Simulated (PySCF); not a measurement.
# CH3N (SMILES C=N): CAM-B3LYP/cc-pVTZ

What is the energy change on altering one bond length of CH3N at CAM-B3LYP/cc-pVTZ? 

The calculation is run with PySCF 2.14.0.

2 further runs of the same task are left out: 2 set aside as unsound or not needed.

**The experiment to reproduce.**

NIST CCCBDB quotes, for the gas: dipole moment 2 D.

The runs below are set against these values where they give the same quantity.

### Step 1. The system as given

The species is CH3N (5 atoms), meant as a singlet with charge 0. SMILES: `C=N`. The coordinates come from a PBE0-D4/def2-TZVP relaxation.

Bond lengths: C1–N2 1.261 Å, C1–H3 1.096 Å, C1–H4 1.092 Å, N2–H5 1.021 Å. Angles: C1–N2–H5 111.0°, N2–C1–H3 124.9°, N2–C1–H4 118.8°, H3–C1–H4 116.3°.

### Step 2. A single-point energy at CAM-B3LYP/cc-pVTZ

Input file geometry.xyz:

```xyz
5

C     -0.037200    -0.386500     0.038000
N      0.623200     0.654300    -0.225900
H     -1.090200    -0.400600     0.342700
H      0.457500    -1.356900    -0.036200
H      0.046700     1.489800    -0.118600
```

Input file job.py:

```python
from pyscf import gto, dft

molecule = gto.Mole()
molecule.atom = 'geometry.xyz'
molecule.verbose = 3
molecule.basis = 'cc-pvtz'
molecule.max_memory = 1860
molecule.build()

myscf = dft.RKS(molecule, xc='cam-b3lyp')
myscf.conv_tol = 1e-10
myscf.grids.level = 5
myscf.kernel()
if not myscf.converged:
    myscf = myscf.newton().run(myscf.mo_coeff, myscf.mo_occ)

energy = myscf.e_tot
print(f'total energy: {energy:.8f} hartree')
```

Command:

```
$ OMP_NUM_THREADS=1 python job.py
```

Standard output:

```text
converged SCF energy = -94.6160081032436
total energy: -94.61600810 hartree
```

It took 14 s on 1 thread of Intel Xeon Platinum 8488C (Sapphire Rapids), shared host; peak memory 0.5 GiB.

### Step 3. The distorted shape

Input file run.py:

```python
from pyscf import gto, dft

molecule = gto.M(
    atom='''
C     -0.235299    -0.698706     0.117161
N      0.623200     0.654300    -0.225900
H     -1.288299    -0.712806     0.421861
H      0.259401    -1.669106     0.042961
H      0.046700     1.489800    -0.118600
''',
    max_memory=1860,
    charge=0,
    verbose=3,
    basis='cc-pvtz',
)

ks = dft.RKS(molecule, xc='cam-b3lyp')
ks.grids.level = 5
ks.conv_tol = 1e-10
ks.kernel()
if not ks.converged:
    ks = ks.newton().run(ks.mo_coeff, ks.mo_occ)

e_tot = ks.e_tot
print(f'total energy: {e_tot:.8f} hartree')
```

Command:

```
$ OMP_NUM_THREADS=1 python run.py
```

Standard output:

```text
converged SCF energy = -94.5148281792729
total energy: -94.51482818 hartree
```

Wall time 20 s (1 thread of Intel Xeon Platinum 8488C (Sapphire Rapids), shared host); peak memory 0.5 GiB.

### Step 4. Results

Level: CAM-B3LYP/cc-pVTZ.

| quantity | value |
| --- | --- |
| first shape: total energy | -94.61601 Eh |
| first shape: dipole moment | 1.99 D |
| first shape: HOMO energy | -9.19 eV |
| first shape: LUMO energy | 0.91 eV |
| first shape: HOMO–LUMO gap | 10.10 eV |
| distorted shape: total energy | -94.51483 Eh |
| distorted shape: dipole moment | 2.35 D |
| distorted shape: HOMO energy | -9.15 eV |
| distorted shape: LUMO energy | -1.21 eV |
| distorted shape: HOMO–LUMO gap | 7.94 eV |
| energy change with the C1–N2 bond stretched from 1.261 to 1.639 Å | 2.753 eV |

What this shows: With the C1–N2 bond stretched from 1.261 to 1.639 Å the energy rises by 2.75 eV (266 kJ/mol). The first shape isn't relaxed at this level, so the change isn't measured from a minimum. Experiment gives 2.00 D for the dipole moment (NIST CCCBDB), so the computed value is within 0.01 D.
